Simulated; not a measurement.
Property card for HgBr

HgBr:
```yaml
crystal:
  lattice:
    - [-2.33390, 2.33390, 5.63191]
    - [2.33390, -2.33390, 5.63191]
    - [2.33390, 2.33390, -5.63191]
  atoms:
    - { symbol: Hg, position: [0.88548, 0.88548, 0.00000] }
    - { symbol: Hg, position: [0.11452, 0.11452, 0.00000] }
    - { symbol: Br, position: [0.65668, 0.65668, 0.00000] }
    - { symbol: Br, position: [0.34332, 0.34332, 0.00000] }
```

Space group I4/mmm (No. 139); conventional cell a = b = 4.668 Å, c = 11.264 Å, α = β = γ = 90.00°.

Method: r²SCAN+D4 in a plane-wave PAW code. Geometry: relaxed at this level of theory. Other levels are named where they apply.

**Cell and energy**

```
Property                                                       Value
-----------------------------------------------------  -------------
Volume per atom                                             30.68 Å³
Density                                                   7.59 g/cm³
Formation energy from the elements (no fitted shifts)  -0.50 eV/atom
```

**Electronic structure**

```
Property                                                                                                                                Value
------------------------------------------------  -------------------------------------------------------------------------------------------
Band gap                                                                                                                   2.33 eV (indirect)
Valence-band maximum                              off the standard path, at k = (0.099, -0.333, 0.333) in fractions of the reciprocal vectors
Conduction-band minimum                                                        on the Γ–M line, 62 % of the way from Γ (2 equivalent valleys)
Smallest direct gap on the standard path                                                                                              2.97 eV
Electron effective mass                                                                                0.16, 0.91, 0.91 mₑ (principal values)
Electron effective mass with spin–orbit coupling                                                       0.16, 0.93, 0.93 mₑ (principal values)
Hole effective mass                                                                                     0.52, 0.62, 6.9 mₑ (principal values)
Hole effective mass with spin–orbit coupling                                                            0.49, 0.59, 9.2 mₑ (principal values)
HSE06 gap on the r²SCAN+D4 cell                                                                                                       2.89 eV
Gap with spin–orbit coupling                                                                                                          2.32 eV
```

**Mechanics**

```
Item                                  Result
----------------------------------  --------
Bulk modulus (Birch–Murnaghan fit)  18.1 GPa
Pressure derivative B′                   7.6
```

**Charges**

```
Quantity                     Result
-------------  --------------------
Bader charges  Hg +0.45, Br -0.45 e
```

Measured values beside these (the calculation is for a static lattice, so differences also hold thermal and zero-point effects unless the basis says static lattice):

| quantity | measured | r²SCAN+D4 | basis and source |
|---|---|---|---|
| ΔH_f (eV/atom) | -0.53 | -0.50 | room temperature; 298 K; as given in Amanda Wang, Ryan Kingsbury, Matthew McDermott et al., Scientific Reports (2021), doi:10.1038/s41598-021-94550-5 |

The workflow started from a Materials Project entry (that database holds measured and hypothetical structures alike); the Crystallography Open Database files this formula in space group No. 139, but the cells were not matched. Whether it is the stable phase at ambient conditions was not checked. The cell was relaxed with r²SCAN+D4 under the symmetry of its start; whether a distortion lowers the energy is not shown. The references are the lowest solids computed at this level, not always the standard phases. Scalar-relativistic: spin–orbit coupling is off unless named, which matters more the heavier the elements.

Potentials: the later of the program's two PAW sets.
